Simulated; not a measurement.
# CH₂Al (doublet): PBE, r2SCAN, PBE0, B3LYP, wB97M-V, B2PLYP, RPA-PBE over vertical spin and charge gaps, cc-pVDZ, part 2 of 3

Gaussian basis; cc-pVDZ, all electrons in the functionals, frozen cores in the correlation of double hybrids and RPA. Earlier steps stand in the parts before.

### Step 14. B3LYP, charge 0, doublet

in.yaml

```yaml
crystal:
  periodic: [false, false, false]
  atoms:
    - {symbol: Al, position_ang: [0.000000, -0.107766, 0.567543]}
    - {symbol: C, position_ang: [0.000000, 0.196499, -1.243154]}
    - {symbol: H, position_ang: [0.000000, 0.856616, 1.824835]}
    - {symbol: H, position_ang: [0.000000, -0.313339, -2.203862]}
basis:
  gaussian: {orbitals: cc-pVDZ}
magnetization: {spin_polarized: true, initial_magnetization: 1}
hamiltonian: {xc: {name: B3LYP}}
```

Started as:

```sh
$ dft run in.yaml --threads 1 --pin off --events-out ev --progress --plain --max-ram 4096MiB --backend cpu
```

Standard output (excerpt; [...] marks lines left out):

```text
Functional definition: B3LYP
  name "B3LYP"
  cite "Stephens, Devlin, Chabalowski & Frisch, J. Phys. Chem. 98, 11623 (1994) doi:10.1021/j100096a001"
  cite "Becke, Phys. Rev. A 38, 3098 (1988) doi:10.1103/PhysRevA.38.3098"
  cite "Lee, Yang & Parr, Phys. Rev. B 37, 785 (1988) doi:10.1103/PhysRevB.37.785"
  cite "Vosko, Wilk & Nusair, Can. J. Phys. 58, 1200 (1980) doi:10.1139/p80-159"
[...]
401 factors; integrals over basis functions are off by at most 1.0e-3 eV
[...]
mean field -7662.71163484 eV, -281.5994586079 hartree, gradient 3.3e-5 eV, S^2 0.973297; 3 other end points of the search recorded, 0 dependent functions left out
reference -7662.71183894 eV, -281.5994661085 hartree; 11, 10 occupied and 31, 32 virtual orbitals, 401 factors
Total energy: -7662.71183894 eV, -281.5994661085 hartree
```

It took 1.3 s on 1 thread of AMD EPYC 7R13, shared host.

From the report: ⟨S²⟩ of the determinant 0.973 (pure doublet: 0.75).

### Step 15. B3LYP, charge 0, quartet

Changes to in.yaml since step 14:

```diff
@@ -9,3 +9,3 @@
   gaussian: {orbitals: cc-pVDZ}
-magnetization: {spin_polarized: true, initial_magnetization: 1}
+magnetization: {spin_polarized: true, initial_magnetization: 3}
 hamiltonian: {xc: {name: B3LYP}}
```

Launched as before.

Standard output (excerpt; [...] marks lines left out):

```text
Functional definition: B3LYP
  name "B3LYP"
  cite "Stephens, Devlin, Chabalowski & Frisch, J. Phys. Chem. 98, 11623 (1994) doi:10.1021/j100096a001"
  cite "Becke, Phys. Rev. A 38, 3098 (1988) doi:10.1103/PhysRevA.38.3098"
  cite "Lee, Yang & Parr, Phys. Rev. B 37, 785 (1988) doi:10.1103/PhysRevB.37.785"
  cite "Vosko, Wilk & Nusair, Can. J. Phys. 58, 1200 (1980) doi:10.1139/p80-159"
[...]
401 factors; integrals over basis functions are off by at most 1.0e-3 eV
[...]
mean field -7661.58781408 eV, -281.5581589565 hartree, gradient 1.0e-5 eV, S^2 3.756853; 0 other end points of the search recorded, 0 dependent functions left out
reference -7661.58801847 eV, -281.5581664678 hartree; 12, 9 occupied and 30, 33 virtual orbitals, 401 factors
Total energy: -7661.58801847 eV, -281.5581664678 hartree
```

It took 0.84 s on 1 thread of AMD EPYC 7R13, shared host.

From the report: ⟨S²⟩ of the determinant 3.757 (pure quartet: 3.75).

From charge 0, doublet: +1.124 eV.

### Step 16. B3LYP, charge 1, singlet

Changes to in.yaml since step 15:

```diff
@@ -9,3 +9,4 @@
   gaussian: {orbitals: cc-pVDZ}
-magnetization: {spin_polarized: true, initial_magnetization: 3}
+total_charge: 1
+magnetization: {spin_polarized: true, initial_magnetization: 0}
 hamiltonian: {xc: {name: B3LYP}}
```

The command is unchanged.

Standard output (excerpt; [...] marks lines left out):

```text
Functional definition: B3LYP
  name "B3LYP"
  cite "Stephens, Devlin, Chabalowski & Frisch, J. Phys. Chem. 98, 11623 (1994) doi:10.1021/j100096a001"
  cite "Becke, Phys. Rev. A 38, 3098 (1988) doi:10.1103/PhysRevA.38.3098"
  cite "Lee, Yang & Parr, Phys. Rev. B 37, 785 (1988) doi:10.1103/PhysRevB.37.785"
  cite "Vosko, Wilk & Nusair, Can. J. Phys. 58, 1200 (1980) doi:10.1139/p80-159"
[...]
401 factors; integrals over basis functions are off by at most 1.0e-3 eV
[...]
mean field -7654.42919774 eV, -281.2950846584 hartree, gradient 9.9e-6 eV, S^2 0.947599; 7 other end points of the search recorded, 0 dependent functions left out
reference -7654.42940574 eV, -281.2950923025 hartree; 10, 10 occupied and 32, 32 virtual orbitals, 401 factors
Total energy: -7654.42940574 eV, -281.2950923025 hartree
```

Wall time 3.7 s (1 thread of AMD EPYC 7R13, shared host).

From the report: ⟨S²⟩ of the determinant 0.948 (pure singlet: 0.00). The determinant is far from a pure spin state, so its energy mixes those of several spin states (harmless only where they are near-degenerate, as at dissociation).

From charge 0, doublet: +8.282 eV.

### Step 17. B3LYP, charge 1, triplet

Changes to in.yaml since step 16:

```diff
@@ -10,3 +10,3 @@
 total_charge: 1
-magnetization: {spin_polarized: true, initial_magnetization: 0}
+magnetization: {spin_polarized: true, initial_magnetization: 2}
 hamiltonian: {xc: {name: B3LYP}}
```

The command is unchanged.

Standard output (excerpt; [...] marks lines left out):

```text
Functional definition: B3LYP
  name "B3LYP"
  cite "Stephens, Devlin, Chabalowski & Frisch, J. Phys. Chem. 98, 11623 (1994) doi:10.1021/j100096a001"
  cite "Becke, Phys. Rev. A 38, 3098 (1988) doi:10.1103/PhysRevA.38.3098"
  cite "Lee, Yang & Parr, Phys. Rev. B 37, 785 (1988) doi:10.1103/PhysRevB.37.785"
  cite "Vosko, Wilk & Nusair, Can. J. Phys. 58, 1200 (1980) doi:10.1139/p80-159"
[...]
401 factors; integrals over basis functions are off by at most 1.0e-3 eV
[...]
mean field -7654.74640494 eV, -281.3067418082 hartree, gradient 1.7e-5 eV, S^2 2.004978; 0 other end points of the search recorded, 0 dependent functions left out
reference -7654.74661485 eV, -281.3067495223 hartree; 11, 9 occupied and 31, 33 virtual orbitals, 401 factors
Total energy: -7654.74661485 eV, -281.3067495223 hartree
```

Run time: 1 s. Hardware: 1 thread of AMD EPYC 7R13, shared host.

From the report: ⟨S²⟩ of the determinant 2.005 (pure triplet: 2.00).

From charge 0, doublet: +7.965 eV.

### Step 18. wB97M-V, charge 0, doublet

Changes to in.yaml since step 17:

```diff
@@ -9,4 +9,4 @@
   gaussian: {orbitals: cc-pVDZ}
-total_charge: 1
-magnetization: {spin_polarized: true, initial_magnetization: 2}
-hamiltonian: {xc: {name: B3LYP}}
+magnetization: {spin_polarized: true, initial_magnetization: 1}
+hamiltonian: {xc: {name: wB97M-V}}
+output: {forces: true, orbitals: {seedname: orbitals}}
```

Same command.

Standard output:

```text
Functional definition: wB97M-V
  name "wB97M-V"
  cite "Mardirossian & Head-Gordon, J. Chem. Phys. 144, 214110 (2016) doi:10.1063/1.4952647"
  cite "Becke, J. Chem. Phys. 107, 8554 (1997) doi:10.1063/1.475007"
  cite "Vydrov & Van Voorhis, J. Chem. Phys. 133, 244103 (2010) doi:10.1063/1.3521275"
  # Of w^i u^j: cxij and so on, Table III.
  parameter omega = 0.3/bohr
  parameter cx = 0.15
  parameter cx01 = 1.007
  parameter cx10 = 0.259
  parameter css00 = 0.443
  parameter css04 = -1.437
  parameter css10 = -4.535
  parameter css20 = -3.390
  parameter css43 = 4.278
  parameter cos00 = 1.000
  parameter cos10 = 1.358
  parameter cos20 = 2.924
  parameter cos21 = -8.812
  parameter cos60 = -1.390
  parameter cos61 = 9.142
  parameter b = 6.0
  parameter c = 0.01
  gx(w, u) = 1 - cx + cx01*u + cx10*w
  gss(w, u) = css00 + css04*u^4 + css10*w + css20*w^2 + css43*w^4*u^3
  gos(w, u) = cos00 + cos10*w + (cos20 + cos21*u)*w^2 + (cos60 + cos61*u)*w^6
  exchange = spin_sum(e_x_unif_sr(omega)*gx(b97_w, b97_u_x)) + cx*exact_x_sr(omega) + exact_x_lr(omega)
  correlation = spin_sum(e_c_pw_mod_same_spin*gss(b97_w, b97_u_same))
      + integral(e_c_pw_mod_opposite_spin*gos(b97_w_opposite, b97_u_opposite)) + vv10(b, c)
401 factors; integrals over basis functions are off by at most 1.0e-3 eV
145 factors; integrals over basis functions are off by at most 2.0e-5 eV
mean field evaluation 1: about -7656.5233 eV, gradient 2.4e1 eV
mean field evaluation 2: about -7652.3104 eV, gradient 3.4e1 eV
mean field evaluation 4: about -7660.7503 eV, gradient 7.7e-1 eV
mean field evaluation 8: about -7660.8096 eV, gradient 3.0e-1 eV
mean field evaluation 16: about -7660.8542 eV, gradient 1.0e-2 eV
mean field evaluation 32: about -7660.4058 eV, gradient 2.8e0 eV
mean field -7660.85423633 eV, -281.5312004716 hartree, gradient 2.6e-5 eV, S^2 1.003725; 3 other end points of the search recorded, 0 dependent functions left out
the calculation of the forces begins
reference -7660.85427573 eV, -281.5312019196 hartree; 11, 10 occupied and 31, 32 virtual orbitals, 401 factors
Total energy: -7660.85427573 eV, -281.5312019196 hartree
Atom 0 at     0.000000    -0.107766     0.567543 Å, force    -0.000000     0.144513    -0.063902 eV/Å
Atom 1 at     0.000000     0.196499    -1.243154 Å, force    -0.000000     0.103896     0.364656 eV/Å
Atom 2 at     0.000000     0.856616     1.824835 Å, force     0.000000    -0.078008     0.011344 eV/Å
Atom 3 at     0.000000    -0.313339    -2.203862 Å, force     0.000000    -0.170401    -0.312098 eV/Å
Dipole moment:     0.000000    -0.208062     0.219704 e Å
```

Run time: 5.5 s. Hardware: 1 thread of AMD EPYC 7R13, shared host.

From the report: ⟨S²⟩ of the determinant 1.004 (pure doublet: 0.75).

### Step 19. wB97M-V, charge 0, quartet

Changes to in.yaml since step 18:

```diff
@@ -9,3 +9,3 @@
   gaussian: {orbitals: cc-pVDZ}
-magnetization: {spin_polarized: true, initial_magnetization: 1}
+magnetization: {spin_polarized: true, initial_magnetization: 3}
 hamiltonian: {xc: {name: wB97M-V}}
```

The command is unchanged.

Standard output:

```text
Functional definition: wB97M-V
  name "wB97M-V"
  cite "Mardirossian & Head-Gordon, J. Chem. Phys. 144, 214110 (2016) doi:10.1063/1.4952647"
  cite "Becke, J. Chem. Phys. 107, 8554 (1997) doi:10.1063/1.475007"
  cite "Vydrov & Van Voorhis, J. Chem. Phys. 133, 244103 (2010) doi:10.1063/1.3521275"
  # Of w^i u^j: cxij and so on, Table III.
  parameter omega = 0.3/bohr
  parameter cx = 0.15
  parameter cx01 = 1.007
  parameter cx10 = 0.259
  parameter css00 = 0.443
  parameter css04 = -1.437
  parameter css10 = -4.535
  parameter css20 = -3.390
  parameter css43 = 4.278
  parameter cos00 = 1.000
  parameter cos10 = 1.358
  parameter cos20 = 2.924
  parameter cos21 = -8.812
  parameter cos60 = -1.390
  parameter cos61 = 9.142
  parameter b = 6.0
  parameter c = 0.01
  gx(w, u) = 1 - cx + cx01*u + cx10*w
  gss(w, u) = css00 + css04*u^4 + css10*w + css20*w^2 + css43*w^4*u^3
  gos(w, u) = cos00 + cos10*w + (cos20 + cos21*u)*w^2 + (cos60 + cos61*u)*w^6
  exchange = spin_sum(e_x_unif_sr(omega)*gx(b97_w, b97_u_x)) + cx*exact_x_sr(omega) + exact_x_lr(omega)
  correlation = spin_sum(e_c_pw_mod_same_spin*gss(b97_w, b97_u_same))
      + integral(e_c_pw_mod_opposite_spin*gos(b97_w_opposite, b97_u_opposite)) + vv10(b, c)
401 factors; integrals over basis functions are off by at most 1.0e-3 eV
145 factors; integrals over basis functions are off by at most 2.0e-5 eV
mean field evaluation 1: about -7658.5392 eV, gradient 1.3e1 eV
mean field evaluation 2: about -7659.3843 eV, gradient 7.1e0 eV
mean field evaluation 4: about -7659.7383 eV, gradient 4.4e-1 eV
mean field evaluation 8: about -7659.7784 eV, gradient 6.0e-2 eV
mean field evaluation 16: about -7659.7786 eV, gradient 1.3e-4 eV
mean field -7659.77857780 eV, -281.4916707498 hartree, gradient 2.9e-5 eV, S^2 3.755538; 0 other end points of the search recorded, 0 dependent functions left out
the calculation of the forces begins
reference -7659.77861608 eV, -281.4916721566 hartree; 12, 9 occupied and 30, 33 virtual orbitals, 401 factors
Total energy: -7659.77861608 eV, -281.4916721566 hartree
Atom 0 at     0.000000    -0.107766     0.567543 Å, force    -0.000000    -1.126349     2.196319 eV/Å
Atom 1 at     0.000000     0.196499    -1.243154 Å, force    -0.000000     0.345009    -1.747250 eV/Å
Atom 2 at     0.000000     0.856616     1.824835 Å, force     0.000000     0.572561    -0.037724 eV/Å
Atom 3 at     0.000000    -0.313339    -2.203862 Å, force     0.000000     0.208779    -0.411345 eV/Å
Dipole moment:    -0.000000    -0.020381    -0.231394 e Å
```

It took 3.7 s on 1 thread of AMD EPYC 7R13, shared host.

From the report: ⟨S²⟩ of the determinant 3.756 (pure quartet: 3.75).

From charge 0, doublet: +1.076 eV.

### Step 20. wB97M-V, charge 1, singlet

Changes to in.yaml since step 19:

```diff
@@ -9,3 +9,4 @@
   gaussian: {orbitals: cc-pVDZ}
-magnetization: {spin_polarized: true, initial_magnetization: 3}
+total_charge: 1
+magnetization: {spin_polarized: true, initial_magnetization: 0}
 hamiltonian: {xc: {name: wB97M-V}}
```

Launched as before.

Standard output:

```text
Functional definition: wB97M-V
  name "wB97M-V"
  cite "Mardirossian & Head-Gordon, J. Chem. Phys. 144, 214110 (2016) doi:10.1063/1.4952647"
  cite "Becke, J. Chem. Phys. 107, 8554 (1997) doi:10.1063/1.475007"
  cite "Vydrov & Van Voorhis, J. Chem. Phys. 133, 244103 (2010) doi:10.1063/1.3521275"
  # Of w^i u^j: cxij and so on, Table III.
  parameter omega = 0.3/bohr
  parameter cx = 0.15
  parameter cx01 = 1.007
  parameter cx10 = 0.259
  parameter css00 = 0.443
  parameter css04 = -1.437
  parameter css10 = -4.535
  parameter css20 = -3.390
  parameter css43 = 4.278
  parameter cos00 = 1.000
  parameter cos10 = 1.358
  parameter cos20 = 2.924
  parameter cos21 = -8.812
  parameter cos60 = -1.390
  parameter cos61 = 9.142
  parameter b = 6.0
  parameter c = 0.01
  gx(w, u) = 1 - cx + cx01*u + cx10*w
  gss(w, u) = css00 + css04*u^4 + css10*w + css20*w^2 + css43*w^4*u^3
  gos(w, u) = cos00 + cos10*w + (cos20 + cos21*u)*w^2 + (cos60 + cos61*u)*w^6
  exchange = spin_sum(e_x_unif_sr(omega)*gx(b97_w, b97_u_x)) + cx*exact_x_sr(omega) + exact_x_lr(omega)
  correlation = spin_sum(e_c_pw_mod_same_spin*gss(b97_w, b97_u_same))
      + integral(e_c_pw_mod_opposite_spin*gos(b97_w_opposite, b97_u_opposite)) + vv10(b, c)
401 factors; integrals over basis functions are off by at most 1.0e-3 eV
145 factors; integrals over basis functions are off by at most 2.0e-5 eV
mean field evaluation 1: about -7648.2880 eV, gradient 2.4e1 eV
mean field evaluation 2: about -7649.1440 eV, gradient 2.1e1 eV
mean field evaluation 4: about -7652.1721 eV, gradient 2.6e-1 eV
mean field evaluation 8: about -7652.2032 eV, gradient 1.3e-2 eV
mean field evaluation 16: about -7652.2032 eV, gradient 2.6e-5 eV
mean field evaluation 32: about -7652.6228 eV, gradient 1.5e-7 eV
mean field evaluation 64: about -7652.2032 eV, gradient 1.5e-2 eV
mean field -7652.62280547 eV, -281.2287009669 hartree, gradient 1.5e-7 eV, S^2 0.921173; 7 other end points of the search recorded, 0 dependent functions left out
the calculation of the forces begins
reference -7652.62284597 eV, -281.2287024555 hartree; 10, 10 occupied and 32, 32 virtual orbitals, 401 factors
Total energy: -7652.62284597 eV, -281.2287024555 hartree
Atom 0 at     0.000000    -0.107766     0.567543 Å, force     0.000000     1.207440     1.216966 eV/Å
Atom 1 at     0.000000     0.196499    -1.243154 Å, force    -0.000000    -0.648107    -0.737257 eV/Å
Atom 2 at     0.000000     0.856616     1.824835 Å, force    -0.000000    -0.709701    -0.008377 eV/Å
Atom 3 at     0.000000    -0.313339    -2.203862 Å, force     0.000000     0.150369    -0.471332 eV/Å
Dipole moment:    -0.000000    -0.406891     0.222058 e Å
```

Wall time 13 s (1 thread of AMD EPYC 7R13, shared host).

From the report: ⟨S²⟩ of the determinant 0.921 (pure singlet: 0.00). The determinant is far from a pure spin state, so its energy mixes those of several spin states (harmless only where they are near-degenerate, as at dissociation).

From charge 0, doublet: +8.231 eV.

### Step 21. wB97M-V, charge 1, triplet

Changes to in.yaml since step 20:

```diff
@@ -10,4 +10,4 @@
 total_charge: 1
-magnetization: {spin_polarized: true, initial_magnetization: 0}
+magnetization: {spin_polarized: true, initial_magnetization: 2}
 hamiltonian: {xc: {name: wB97M-V}}
-output: {forces: true, orbitals: {seedname: orbitals}}
+output: {orbitals: {seedname: orbitals}}
```

Launched as before.

Standard output (excerpt; [...] marks lines left out):

```text
Functional definition: wB97M-V
  name "wB97M-V"
  cite "Mardirossian & Head-Gordon, J. Chem. Phys. 144, 214110 (2016) doi:10.1063/1.4952647"
  cite "Becke, J. Chem. Phys. 107, 8554 (1997) doi:10.1063/1.475007"
  cite "Vydrov & Van Voorhis, J. Chem. Phys. 133, 244103 (2010) doi:10.1063/1.3521275"
  # Of w^i u^j: cxij and so on, Table III.
[...]
  gx(w, u) = 1 - cx + cx01*u + cx10*w
[...]
401 factors; integrals over basis functions are off by at most 1.0e-3 eV
145 factors; integrals over basis functions are off by at most 2.0e-5 eV
[...]
mean field -7653.12854837 eV, -281.2472866757 hartree, gradient 6.6e-5 eV, S^2 2.004426; 0 other end points of the search recorded, 0 dependent functions left out
reference -7653.12858855 eV, -281.2472881525 hartree; 11, 9 occupied and 31, 33 virtual orbitals, 401 factors
Total energy: -7653.12858855 eV, -281.2472881525 hartree
```

Wall time 3.2 s (1 thread of AMD EPYC 7R13, shared host).

From the report: ⟨S²⟩ of the determinant 2.004 (pure triplet: 2.00).

From charge 0, doublet: +7.726 eV.

### Step 22. B2PLYP, charge 0, doublet

Changes to in.yaml since step 21:

```diff
@@ -9,5 +9,4 @@
   gaussian: {orbitals: cc-pVDZ}
-total_charge: 1
-magnetization: {spin_polarized: true, initial_magnetization: 2}
-hamiltonian: {xc: {name: wB97M-V}}
-output: {orbitals: {seedname: orbitals}}
+magnetization: {spin_polarized: true, initial_magnetization: 1}
+hamiltonian: {xc: {name: B2PLYP}}
+correlation: {electrons: outside_noble_gas}
```

Launched as before.

Standard output (excerpt; [...] marks lines left out):

```text
Functional definition: B2PLYP
  name "B2PLYP"
  cite "Grimme, J. Chem. Phys. 124, 034108 (2006) doi:10.1063/1.2148954"
  cite "Becke, Phys. Rev. A 38, 3098 (1988) doi:10.1103/PhysRevA.38.3098"
  cite "Lee, Yang & Parr, Phys. Rev. B 37, 785 (1988) doi:10.1103/PhysRevB.37.785"
[...]
401 factors; integrals over basis functions are off by at most 1.0e-3 eV
[...]
mean field -7656.07088963 eV, -281.3554157225 hartree, gradient 2.8e-6 eV, S^2 1.324243; 6 other end points of the search recorded, 0 dependent functions left out
6 core orbitals not correlated: weight in the atoms' cores, before any rotation towards them, 1.000 or more for the frozen orbitals, at most 0.000 for the correlated occupied ones
reference -7656.07101993 eV, -281.3554205111 hartree; 5, 4 occupied and 31, 32 virtual orbitals, 401 factors
second order -5.07215187 eV of doubles, -0.00000000 eV of singles
Total energy: -7657.44050094 eV, -281.4057480098 hartree
```

Wall time 3.4 s (1 thread of AMD EPYC 7R13, shared host).

From the report: ⟨S²⟩ of the determinant 1.324 (pure doublet: 0.75). The determinant is far from a pure spin state, so its energy mixes those of several spin states (harmless only where they are near-degenerate, as at dissociation).

### Step 23. B2PLYP, charge 0, quartet

Changes to in.yaml since step 22:

```diff
@@ -9,3 +9,3 @@
   gaussian: {orbitals: cc-pVDZ}
-magnetization: {spin_polarized: true, initial_magnetization: 1}
+magnetization: {spin_polarized: true, initial_magnetization: 3}
 hamiltonian: {xc: {name: B2PLYP}}
```

Launched as before.

Standard output (excerpt; [...] marks lines left out):

```text
Functional definition: B2PLYP
  name "B2PLYP"
  cite "Grimme, J. Chem. Phys. 124, 034108 (2006) doi:10.1063/1.2148954"
  cite "Becke, Phys. Rev. A 38, 3098 (1988) doi:10.1103/PhysRevA.38.3098"
  cite "Lee, Yang & Parr, Phys. Rev. B 37, 785 (1988) doi:10.1103/PhysRevB.37.785"
[...]
401 factors; integrals over basis functions are off by at most 1.0e-3 eV
[...]
mean field -7655.27630308 eV, -281.3262152055 hartree, gradient 8.1e-6 eV, S^2 3.760931; 0 other end points of the search recorded, 0 dependent functions left out
6 core orbitals not correlated: weight in the atoms' cores, before any rotation towards them, 1.000 or more for the frozen orbitals, at most 0.000 for the correlated occupied ones
reference -7655.27643293 eV, -281.3262199774 hartree; 6, 3 occupied and 30, 33 virtual orbitals, 401 factors
second order -4.41378007 eV of doubles, -0.00000000 eV of singles
Total energy: -7656.46815355 eV, -281.3700149024 hartree
```

It took 1 s on 1 thread of AMD EPYC 7R13, shared host.

From the report: ⟨S²⟩ of the determinant 3.761 (pure quartet: 3.75).

From charge 0, doublet: +0.972 eV.

### Step 24. B2PLYP, charge 1, singlet

Changes to in.yaml since step 23:

```diff
@@ -9,3 +9,4 @@
   gaussian: {orbitals: cc-pVDZ}
-magnetization: {spin_polarized: true, initial_magnetization: 3}
+total_charge: 1
+magnetization: {spin_polarized: true, initial_magnetization: 0}
 hamiltonian: {xc: {name: B2PLYP}}
```

Same command.

Standard output (excerpt; [...] marks lines left out):

```text
Functional definition: B2PLYP
  name "B2PLYP"
  cite "Grimme, J. Chem. Phys. 124, 034108 (2006) doi:10.1063/1.2148954"
  cite "Becke, Phys. Rev. A 38, 3098 (1988) doi:10.1103/PhysRevA.38.3098"
  cite "Lee, Yang & Parr, Phys. Rev. B 37, 785 (1988) doi:10.1103/PhysRevB.37.785"
[...]
401 factors; integrals over basis functions are off by at most 1.0e-3 eV
[...]
mean field -7648.14457782 eV, -281.0641291361 hartree, gradient 3.2e-6 eV, S^2 0.964843; 6 other end points of the search recorded, 0 dependent functions left out
6 core orbitals not correlated: weight in the atoms' cores, before any rotation towards them, 1.000 or more for the frozen orbitals, at most 0.000 for the correlated occupied ones
reference -7648.14470820 eV, -281.0641339277 hartree; 4, 4 occupied and 32, 32 virtual orbitals, 401 factors
second order -4.49380649 eV of doubles, -0.00000000 eV of singles
Total energy: -7649.35803595 eV, -281.1087229002 hartree
```

It took 3.4 s on 1 thread of AMD EPYC 7R13, shared host.

From the report: ⟨S²⟩ of the determinant 0.965 (pure singlet: 0.00). The determinant is far from a pure spin state, so its energy mixes those of several spin states (harmless only where they are near-degenerate, as at dissociation).

From charge 0, doublet: +8.082 eV.

(Part 2 of 3 ends here.)
